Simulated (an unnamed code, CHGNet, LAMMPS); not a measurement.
**Lattice parameter c of rutile GeO2: levels of theory against measurement**

Reference value: 2.862 Å (measured, room temperature, no zero-point or thermal correction; as tabulated in Hiroi (2015), arXiv:1503.02262).

```tsv
level (code)	value (Å)	difference (%)
ionic model pedone2006 (rigid ions, LAMMPS)	2.880	+0.63
CHGNet-r²SCAN	2.877	+0.52
LDA (unnamed code)	2.865	+0.10
PBE (unnamed code)	2.905	+1.50
PBEsol (unnamed code)	2.884	+0.77
PBE-D3(BJ) (unnamed code)	2.899	+1.29
PBE-D4 (unnamed code)	2.898	+1.26
rVV10 (unnamed code)	2.933	+2.48
r²SCAN (unnamed code)	2.870	+0.28
r²SCAN-D4 (unnamed code)	2.867	+0.17
r²SCAN+rVV10 (unnamed code)	2.869	+0.24
HSE06 (unnamed code)	2.862	0.00
```

The reference is not for a static lattice or low temperature, so close values are not ranked against it. Off by more than 1.75 %, or 2.45 % on the side where a correction would as a rule narrow the miss (bounds picked here): rVV10 (+2.48 %).

The measured value isn't corrected to a static lattice, so vibrations enter the comparison.  Cutoffs and k meshes differ between the levels. The unnamed code's density-functional and Hartree–Fock values are scalar-relativistic unless marked +SOC, with PAW data made under PBE.

Empirical potentials (ionic model pedone2006) are fitted to chosen data: where that held the value shown, agreement is built in, and what lay outside the fit can be far off. Machine-learned potentials (CHGNet-r²SCAN) are trained on DFT data: a solid inside that data is no test of them.

Differences are worked out from the printed values.

The unnamed code is a quantum-chemistry and plane-wave program.
